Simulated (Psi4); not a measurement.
# wB97X/def2-TZVPPD run of HNO (nitroxyl)

What is the vertical electron affinity of HNO (nitroxyl) at wB97X/def2-TZVPPD? 

The results are computed with Psi4 1.11.

1 further run of the same task is left out (set aside as unsound or not needed).

**Experimental background.**

NIST CCCBDB quotes, for the gas: dipole moment 1.67 D.

The results are compared with them further down.

## 1. The molecule

HNO: 3 atoms, total charge 0, spin state singlet. As SMILES, `N=O`. Geometry: relaxed at PBE0-D4/def2-TZVP.

Bond lengths: N1–O2 1.190 Å, N1–H3 1.063 Å. Angles: O2–N1–H3 108.9°.

## 2. Energy and gradient at wB97X/def2-TZVPPD

job.json

```json
{
 "schema_name": "qcschema_input",
 "schema_version": 1,
 "molecule": {
  "schema_name": "qcschema_molecule",
  "schema_version": 2,
  "symbols": ["N", "O", "H"],
  "geometry": [-0.5361153, 0.59108743, -0.22140031, 1.42731014, 0.75059922, 0.86265998, -0.89119484, -1.34166775, -0.64127856],
  "molecular_charge": 0,
  "molecular_multiplicity": 1,
  "fix_symmetry": "c1",
  "fix_com": true,
  "fix_orientation": true
 },
 "driver": "gradient",
 "model": {
  "method": "wb97x",
  "basis": "def2-TZVPPD"
 },
 "keywords": {
  "reference": "rks",
  "puream": true,
  "e_convergence": 1e-09,
  "d_convergence": 1e-08,
  "scf_type": "pk",
  "dft_radial_points": 99,
  "dft_spherical_points": 590,
  "scf_properties": ["LOWDIN_CHARGES", "QUADRUPOLE", "MAYER_INDICES"]
 }
}
```

On the command line:

```bash
$ psi4 --qcschema job.json -n 1 --memory 2200MB
```

stdout:

```text
[...]
  Running in c1 symmetry.
[...]
  Nuclear repulsion =   30.697191757255840
[...]
  Multiplicity = 1
[...]
  Nalpha       = 8
  Nbeta        = 8
[...]
    Number of basis functions: 94
[...]
   @RKS iter   1:  -130.45306914860447   -4.75278e-01   3.43682e-03 ADIIS/DIIS
[...]
   @RKS iter  11:  -130.49630180482137   -7.21911e-12   4.24310e-09 DIIS
[...]
    Orbital Energies [Eh]
    ---------------------
    Doubly Occupied:
       1A    -19.283041     2A    -14.525107     3A     -1.320060
       4A     -0.850861     5A     -0.656870     6A     -0.585639
       7A     -0.576635     8A     -0.354186
[...]
  @RKS Final Energy:  -130.49630180482137
   => Energetics <=
    Nuclear Repulsion Energy =             30.6971917572558404
    One-Electron Energy =                -238.5730782732530884
    Two-Electron Energy =                  88.5951194642432256
    DFT Exchange-Correlation Energy =     -11.2155347530673399
    Empirical Dispersion Energy =           0.0000000000000000
    VV10 Nonlocal Energy =                  0.0000000000000000
    Total Energy =                       -130.4963018048213712
[...]
 Multipole Moments:
 ------------------------------------------------------------------------------------
     Multipole            Electronic (a.u.)      Nuclear  (a.u.)        Total (a.u.)
 ------------------------------------------------------------------------------------
 L = 1.  Multiply by 2.5417464519 to convert [e a0] to [Debye]
 Dipole X            :         -7.0259579            6.7744792           -0.2514787
 Dipole Y            :         -9.3853286            8.8007380           -0.5845906
 Dipole Z            :         -4.9153717            4.7101991           -0.2051726
 Magnitude           :                                                    0.6686430
 L = 2.  Multiply by 1.3450342976 to convert [e a0^2] to [Debye ang]
 Quadrupole XX       :        -28.1638363           19.1038794           -9.0599569
 Quadrupole XY       :         -6.9967465            7.5481533            0.5514068
[...]
  -Total Gradient:
     Atom            X                  Y                   Z
    ------   -----------------  -----------------  -----------------
       1        0.002068701160     0.004446290895     0.001645146809
       2       -0.000852385290     0.000276156545    -0.000430017899
       3       -0.001224463985    -0.004716332689    -0.001218831012
[...]
```

The result, in JSON:

```text
{
 "driver": "gradient",
 "model": {
  "method": "wb97x",
  "basis": "def2-TZVPPD"
 },
 "success": true,
 "return_result": [0.002068701159691433, 0.004446290895158994, 0.0016451468085889875, -0.0008523852897446282, 0.00027615654530003045, -0.0004300178987802772, -0.001224463984595102, -0.004716332688872532, -0.0012188310124542634],
 "properties": {
  "calcinfo_nbasis": 94,
  "calcinfo_nmo": 94,
  "calcinfo_nalpha": 8,
  "calcinfo_nbeta": 8,
  "calcinfo_natom": 3,
  "nuclear_repulsion_energy": 30.69719175725584,
  "return_energy": -130.49630180482137,
  "return_gradient": [0.002068701159691433, 0.004446290895158994, 0.0016451468085889875, -0.0008523852897446282, 0.00027615654530003045, -0.0004300178987802772, -0.001224463984595102, -0.004716332688872532, -0.0012188310124542634],
  "scf_one_electron_energy": -238.5730782732531,
  "scf_two_electron_energy": 88.59511946424323,
  "scf_xc_energy": -11.21553475306734,
  "scf_dipole_moment": [-0.2514787194366832, -0.5845905965531877, -0.20517258316440845],
  "scf_total_energy": -130.49630180482137,
  "scf_total_gradient": [0.002068701159691433, 0.004446290895158994, 0.0016451468085889875, -0.0008523852897446282, 0.00027615654530003045, -0.0004300178987802772, -0.001224463984595102, -0.004716332688872532, -0.0012188310124542634],
  "scf_iterations": 11
 }
}
```

Run time: 34 s. Hardware: 1 thread of Intel Xeon at 2.50GHz (Skylake/Cascade Lake), shared host; peak memory 0.88 GiB.

## 3. The doublet anion: the energy at U-wB97X/def2-TZVPPD

hno.xyz

```xyz
3
HNO
N     -0.283700     0.312790    -0.117160
O      0.755300     0.397200     0.456500
H     -0.471600    -0.709980    -0.339350
```

hno.py

```python
import psi4

psi4.set_memory('2200 MB')
psi4.set_num_threads(1)
psi4.core.set_output_file('output.dat', False)

with open('hno.xyz') as f:
    atoms = ''.join(f.readlines()[2:])
m = psi4.geometry('-1 2\n' + atoms + 'symmetry c1')

options = {'basis': 'def2-TZVPPD', 'reference': 'uks', 'puream': True, 'e_convergence': 1e-09, 'd_convergence': 1e-08, 'scf_type': 'pk', 'dft_radial_points': 99, 'dft_spherical_points': 590, 'maxiter': 100}
psi4.set_options(options)

e_tot = psi4.energy("wb97x")
print(f'wb97x energy: {e_tot:.10f} Eh')
for k, v in sorted(psi4.core.scalar_variables().items()):
    print(f'{k:45s} {v:18.10f}')
```

On the command line:

```bash
$ python hno.py
```

output.dat:

```text
[...]
  Running in c1 symmetry.
[...]
  Nuclear repulsion =   30.697191710216298
[...]
  Multiplicity = 2
[...]
  Nalpha       = 9
  Nbeta        = 8
[...]
    Number of basis functions: 94
[...]
   @UKS iter   1:  -130.29268230616680   -3.14892e-01   6.92972e-03 ADIIS/DIIS
[...]
   @UKS iter  14:  -130.49295209419171   -1.54046e-11   7.31726e-09 DIIS
[...]
   @S^2 Observed:                7.554993949E-01
[...]
    Orbital Energies [Eh]
    ---------------------
    Alpha Occupied:
       1A    -18.906541     2A    -14.144635     3A     -0.974383
       4A     -0.525710     5A     -0.325229     6A     -0.281994
       7A     -0.245475     8A     -0.027893     9A      0.011164
    Alpha Virtual:
      10A      0.268695    11A      0.275672    12A      0.309174
      13A      0.319834    14A      0.381141    15A      0.407905
      16A      0.433513    17A      0.483366    18A      0.524556
      19A      0.595543    20A      0.597680    21A      0.636201
      22A      0.695958    23A      0.702001    24A      0.718690
      25A      0.739059    26A      0.758655    27A      0.775350
[...]
  @UKS Final Energy:  -130.49295209419171
   => Energetics <=
    Nuclear Repulsion Energy =             30.6971917102162983
    One-Electron Energy =                -244.1351949493101188
    Two-Electron Energy =                  94.3260349414102848
    DFT Exchange-Correlation Energy =     -11.3809837965081666
    Empirical Dispersion Energy =           0.0000000000000000
    VV10 Nonlocal Energy =                  0.0000000000000000
    Total Energy =                       -130.4929520941917076
[...]
 Multipole Moments:
 ------------------------------------------------------------------------------------
     Multipole            Electronic (a.u.)      Nuclear  (a.u.)        Total (a.u.)
 ------------------------------------------------------------------------------------
 L = 1.  Multiply by 2.5417464519 to convert [e a0] to [Debye]
 Dipole X            :          0.9871444           -0.8153048            0.1718396
 Dipole Y            :          0.6721442           -0.9732402           -0.3010961
 Dipole Z            :         -0.0000000           -0.0000000           -0.0000000
 Magnitude           :                                                    0.3466810
[...]
```

On the terminal:

```text
wb97x energy: -130.4929520942 Eh
CURRENT ENERGY                                   -130.4929520942
CURRENT REFERENCE ENERGY                         -130.4929520942
DD SOLVATION ENERGY                                 0.0000000000
DFT FUNCTIONAL TOTAL ENERGY                      -130.4929520942
DFT TOTAL ENERGY                                 -130.4929520942
DFT VV10 ENERGY                                     0.0000000000
DFT XC ENERGY                                     -11.3809837965
GRID ELECTRONS ALPHA                                8.9999999813
GRID ELECTRONS BETA                                 7.9999999875
GRID ELECTRONS TOTAL                               16.9999999688
NUCLEAR REPULSION ENERGY                           30.6971917102
ONE-ELECTRON ENERGY                              -244.1351949493
PCM POLARIZATION ENERGY                             0.0000000000
PE ENERGY                                           0.0000000000
SCF ITERATION ENERGY                             -130.4929520942
SCF ITERATIONS                                     14.0000000000
SCF TOTAL ENERGY                                 -130.4929520942
TWO-ELECTRON ENERGY                                94.3260349414
XC GRID RADIAL POINTS                              99.0000000000
XC GRID SPHERICAL POINTS                          590.0000000000
XC GRID TOTAL POINTS                           171884.0000000000
```

Run time: 35 s. Hardware: 1 thread of Intel Xeon at 2.50GHz (Skylake/Cascade Lake), shared host; peak memory 0.88 GiB.

## 4. Results

Level: wB97X/def2-TZVPPD.

| quantity | value |
| --- | --- |
| singlet HNO: total energy | -130.49630 Eh |
| singlet HNO: dipole moment | 1.70 D |
| singlet HNO: HOMO energy | -9.64 eV |
| singlet HNO: LUMO energy | -0.26 eV |
| singlet HNO: HOMO–LUMO gap | 9.37 eV |
| singlet HNO: largest force on an atom | 0.266 eV/Å |
| doublet anion: total energy | -130.49295 Eh |
| doublet anion: HOMO energy (highest over α and β) | 0.30 eV |
| doublet anion: LUMO energy (lowest over α and β) | 7.29 eV |
| doublet anion: ⟨S²⟩ | 0.755 |
| vertical electron affinity (to the doublet anion) | -0.091 eV |

In words: The anion lies 0.09 eV (8.8 kJ/mol) above the neutral: the electron isn't bound at this level, and such a value depends on the basis. The largest force (singlet HNO) is 0.27 eV/Å: the shape isn't a stationary point for this species at this level. At wB97X/def2-TZVPPD: Experiment gives 1.67 D for the dipole moment (NIST CCCBDB), so the computed value is 0.03 D (1.8 %) too high. The HOMO (doublet anion) lies at positive energy, 0.30 eV; only total energies tell whether the electron is bound.
